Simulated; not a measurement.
**Property card for NiSb**

NiSb:
```yaml
crystal:
  lattice:
    - [3.91433, 0.00000, 0.00000]
    - [-1.95716, 3.38991, 0.00000]
    - [0.00000, 0.00000, 5.07434]
  atoms:
    - { symbol: Ni, position: [0.00000, 0.00000, 0.00000] }
    - { symbol: Ni, position: [0.00000, 0.00000, 0.50000] }
    - { symbol: Sb, position: [0.33333, 0.66667, 0.25000] }
    - { symbol: Sb, position: [0.66667, 0.33333, 0.75000] }
```

Space group P6_3/mmc (No. 194), NiAs type; conventional cell a = 3.914 Å, b = 3.914 Å, c = 5.074 Å, α = 90.00°, β = 90.00°, γ = 120.00°.

Method: PBEsol (plane waves, PAW). Structure relaxed to zero pressure with the same functional. Other levels are named where they apply.

**Cell and energy**

| Quantity | Value |
|---|---|
| Volume per atom | 16.83 Å³ |
| Density | 8.90 g/cm³ |
| Formation energy from the elements (no fitted shifts) | -0.31 eV/atom |

**Electronic structure**

| Item | Value |
|---|---|
| Electronic character | metallic (no gap) |
| Density of states at the Fermi level | 0.49 states/eV per atom (mean over ±0.08 eV) |
| Gap with spin–orbit coupling | none (metallic) |

**Mechanics**

| Quantity | Value |
|---|---|
| Bulk modulus (Birch–Murnaghan fit) | 1310 kbar |
| Pressure derivative B′ | 4.9 |
| Elastic constants (relaxed ions, GPa) | C11 = 196, C12 = 105, C13 = 90.2, C33 = 204, C44 = 69.8 |
| Mechanical stability | stable (all eigenvalues of C positive) |
| Hill bulk and shear moduli | 130 and 56.9 GPa |
| Young's modulus | 149 GPa |
| Poisson's ratio | 0.31 |
| Debye temperature from the elastic constants | 328 K |

**Phonons**

| Property | Result |
|---|---|
| Highest zone-centre frequency | 266 cm⁻¹ |
| Zone-centre stability | no imaginary mode at Γ |

Measured values beside these (the calculation is for a static lattice, so differences also hold thermal and zero-point effects unless the basis says static lattice):

```tsv
quantity	measured	PBEsol	basis and source
ΔH_f (eV/atom)	-0.34	-0.31	room temperature; 298 K; sources disagree; as given in Yubo Zhang, Daniil A. Kitchaev, Julia Yang et al., npj Computational Materials (2018), doi:10.1038/s41524-018-0065-z
```

The cell was relaxed with PBEsol under the symmetry of its start. No spin polarisation was allowed. As this level gives no gap, shear constants depend on the k-mesh and smearing (Fermi–Dirac, 0.1 eV here). As this level gives no gap, phonon frequencies hold no LO–TO term and depend on the k-mesh and smearing (Fermi–Dirac, 0.1 eV here). On the denser mesh and wider smearing of the elastic run this cell carries a stress of 0.3 GPa. The references are the lowest solids computed at this level, not always the standard phases. Scalar-relativistic: spin–orbit coupling is off unless named, which matters more the heavier the elements.

Potentials: the later of the program's two PAW sets.
